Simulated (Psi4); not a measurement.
# M06-L/cc-pVDZ run of C4H6 (SMILES C#CCC)

Aim: the energy change on altering one bond length of C4H6 at M06-L/cc-pVDZ, from 2 runs. 

Program for the calculation: Psi4 1.11.

**Experimental background.**

From NIST CCCBDB, for the gas: dipole moment 0.78 D.

The results are compared with them further down.

## (1) The system as given

C4H6 has 10 atoms, charge 0, and is taken as a singlet. SMILES: `C#CCC`. The coordinates come from a PBE0-D4/def2-TZVP relaxation.

Bond lengths: C1–C2 1.201 Å, C2–C3 1.453 Å, C3–C4 1.526 Å, C1–H5 1.064 Å, C3–H6 1.095 Å, C3–H7 1.095 Å, C4–H8 1.092 Å, C4–H9 1.091 Å, C4–H10 1.091 Å. Some angles: C1–C2–C3 178.8°, C2–C3–C4 112.8°, C2–C1–H5 179.7°, C2–C3–H6 108.8°, C2–C3–H7 108.8°, C4–C3–H6 110.0°, C4–C3–H7 110.0°, C3–C4–H8 110.4°, C3–C4–H9 110.8°, C3–C4–H10 110.8°.

## (2) Energy and gradient at M06-L/cc-pVDZ

The input, job.in:

```
memory 2.2 GB

molecule m {
  0 1
  C     -1.34312284     3.17513673    -2.61033539
  C     -0.11036001     1.68066572    -1.42952112
  C      1.33303171    -0.15057338     0.02195862
  C     -0.33444373    -1.87056430     1.62837700
  H     -2.42595481     4.50399214    -3.66130657
  H      2.47196964    -1.28635547    -1.27993040
  H      2.67428372     0.86163952     1.22966369
  H      0.82359934    -3.21313912     2.68350558
  H     -1.44242795    -0.76834375     2.97342737
  H     -1.64657506    -2.93245810     0.44416123
  units au
  symmetry c1
}

set reference rks
set puream true
set e_convergence 1e-09
set d_convergence 1e-08
set scf_type pk
set dft_radial_points 99
set dft_spherical_points 590

e_tot, wfn = gradient('m06-l/cc-pVDZ', return_wfn=True)
```

Run with:

```sh
psi4 -n 1 job.in job.out
```

job.out:

```text
[...]
  Running in c1 symmetry.
[...]
  Nuclear repulsion =  103.209979327237917
[...]
  Multiplicity = 1
[...]
  Nalpha       = 15
  Nbeta        = 15
[...]
    Number of basis functions: 86
[...]
   @RKS iter   1:  -155.57790122427207   -3.25646e-01   8.99657e-03 ADIIS/DIIS
[...]
   @RKS iter  12:  -155.95006266263613   -9.77707e-12   5.11933e-09 DIIS
[...]
    Orbital Energies [Eh]
    ---------------------
    Doubly Occupied:
       1A    -10.083291     2A    -10.058226     3A    -10.054709
       4A    -10.043707     5A     -0.766256     6A     -0.684641
       7A     -0.606232     8A     -0.485961     9A     -0.428637
      10A     -0.423174    11A     -0.370214    12A     -0.338166
      13A     -0.330179    14A     -0.240554    15A     -0.238659
[...]
  @RKS Final Energy:  -155.95006266263613
   => Energetics <=
    Nuclear Repulsion Energy =            103.2099793272379173
    One-Electron Energy =                -412.3364693894192214
    Two-Electron Energy =                 177.0807769813532957
    DFT Exchange-Correlation Energy =     -23.9043495818081411
    Empirical Dispersion Energy =           0.0000000000000000
    VV10 Nonlocal Energy =                  0.0000000000000000
    Total Energy =                       -155.9500626626361282
[...]
 Multipole Moments:
 ------------------------------------------------------------------------------------
     Multipole            Electronic (a.u.)      Nuclear  (a.u.)        Total (a.u.)
 ------------------------------------------------------------------------------------
 L = 1.  Multiply by 2.5417464519 to convert [e a0] to [Debye]
 Dipole X            :         -0.3612522            0.5010480            0.1397958
 Dipole Y            :          2.8858650           -3.1222669           -0.2364020
 Dipole Z            :         -2.4409612            2.6319592            0.1909980
 Magnitude           :                                                    0.3345280
[...]
  -Total Gradient:
     Atom            X                  Y                   Z
    ------   -----------------  -----------------  -----------------
       1        0.013497903366    -0.016333533269     0.012899158775
       2       -0.015612063979     0.018548315046    -0.014628639220
       3        0.006919217419     0.000196306737    -0.000715285825
       4       -0.004473094818    -0.003369344251     0.003250236562
       5        0.002591724727    -0.003202715315     0.002531751237
       6       -0.003367903728     0.002245266006     0.002395495042
       7       -0.003735435876    -0.001743854850    -0.002255789654
       8       -0.001620583083     0.002881482956    -0.002342460856
       9        0.002702387902    -0.001795565137    -0.003121608660
      10        0.003118219784     0.002573460200     0.001985866445
[...]
```

It took 37 s on 1 thread of Intel Xeon 6975P-C (Granite Rapids), shared host; peak memory 1.4 GiB.

## (3) The distorted shape at the same level

The input, c4h6.in:

```
memory 2200 mb

molecule system {
  0 1
  C     -2.26960643     4.24925328    -3.45448361
  C     -1.03684359     2.75478227    -2.27366934
  C      0.40654812     0.92354317    -0.82218960
  C     -1.26092732    -0.79644775     0.78422878
  H     -3.35243840     5.57810869    -4.50545479
  H      1.54548605    -0.21223892    -2.12407862
  H      1.74780013     1.93575607     0.38551547
  H      0.82359934    -3.21313912     2.68350558
  H     -2.36891154     0.30577280     2.12927915
  H     -2.57305865    -1.85834155    -0.39998699
  units au
  symmetry c1
}

set basis cc-pVDZ
set puream true
set e_convergence 1e-09
set d_convergence 1e-08
set scf_type pk
set dft_radial_points 99
set dft_spherical_points 590

result, w = gradient("m06-l", return_wfn=True)
oeprop(w, "MULLIKEN_CHARGES", "QUADRUPOLE", "LOWDIN_CHARGES")
```

Run with:

```sh
psi4 -i c4h6.in -o c4h6.out -n 1
```

c4h6.out, cut to the lines that bear on the results:

```text
[...]
  Running in c1 symmetry.
[...]
  Nuclear repulsion =  101.001368576224081
[...]
  Multiplicity = 1
[...]
  Nalpha       = 15
  Nbeta        = 15
[...]
    Number of basis functions: 86
[...]
   @RKS iter   1:  -155.29273755602151   -2.33630e-01   1.00511e-02 ADIIS/DIIS
[...]
   @RKS iter  14:  -155.82503937706889   -8.52651e-13   1.28981e-09 DIIS
[...]
    Orbital Energies [Eh]
    ---------------------
    Doubly Occupied:
       1A    -10.113721     2A    -10.095218     3A    -10.068451
       4A    -10.057263     5A     -0.775742     6A     -0.691675
       7A     -0.601318     8A     -0.496429     9A     -0.433823
      10A     -0.430580    11A     -0.376189    12A     -0.341905
      13A     -0.269149    14A     -0.249829    15A     -0.249471
[...]
  @RKS Final Energy:  -155.82503937706889
   => Energetics <=
    Nuclear Repulsion Energy =            101.0013685762240812
    One-Electron Energy =                -407.5958718848029321
    Two-Electron Energy =                 174.4863200933977510
    DFT Exchange-Correlation Energy =     -23.7168561618878044
    Empirical Dispersion Energy =           0.0000000000000000
    VV10 Nonlocal Energy =                  0.0000000000000000
    Total Energy =                       -155.8250393770688902
[...]
  -Total Gradient:
     Atom            X                  Y                   Z
    ------   -----------------  -----------------  -----------------
       1        0.014391509934    -0.016384422055     0.012871226609
       2       -0.012231510099     0.022211503809    -0.018036143132
       3       -0.004616855680     0.009355716024    -0.007624694643
       4       -0.030148910722     0.018087902863    -0.013033317258
       5        0.002364829192    -0.003429250028     0.002743939970
       6       -0.002977096393     0.001766947833     0.002354552709
       7       -0.003305782897    -0.001809312770    -0.001815346214
       8        0.041075896542    -0.046661112306     0.036600996107
       9       -0.002714825021     0.003706233665    -0.012556031049
      10       -0.001820703249     0.013159008825    -0.001509206639
[...]
 Multipole Moments:
[...]
```

Run time: 41 s. Hardware: 1 thread of Intel Xeon 6975P-C (Granite Rapids), shared host; peak memory 1.4 GiB.

## (4) Results

Level: M06-L/cc-pVDZ.

| quantity | value |
| --- | --- |
| first shape: total energy | -155.95006 Eh |
| first shape: dipole moment | 0.85 D |
| first shape: HOMO energy | -6.49 eV |
| first shape: LUMO energy | 0.82 eV |
| first shape: HOMO–LUMO gap | 7.32 eV |
| first shape: largest force on an atom | 1.456 eV/Å |
| distorted shape: total energy | -155.82504 Eh |
| distorted shape: dipole moment | 0.59 D |
| distorted shape: HOMO energy | -6.79 eV |
| distorted shape: LUMO energy | -2.49 eV |
| distorted shape: HOMO–LUMO gap | 4.29 eV |
| distorted shape: largest force on an atom | 3.710 eV/Å |
| energy change with the C4–H8 bond stretched from 1.092 to 1.965 Å | 3.402 eV |

In words: With the C4–H8 bond stretched from 1.092 to 1.965 Å the energy rises by 3.40 eV (328 kJ/mol). The first shape isn't relaxed at this level, so the change isn't measured from a minimum. A restricted reference can't describe the breaking bond well at this length. The largest force (first shape) is 1.46 eV/Å: the shape isn't a stationary point for this species at this level. The measured dipole moment is 0.78 D (NIST CCCBDB); the computed value is 0.07 D (9 %) too high. Mulliken charges (distorted shape) run from -0.37 on C1 to +0.20 on C2; they depend strongly on the basis.
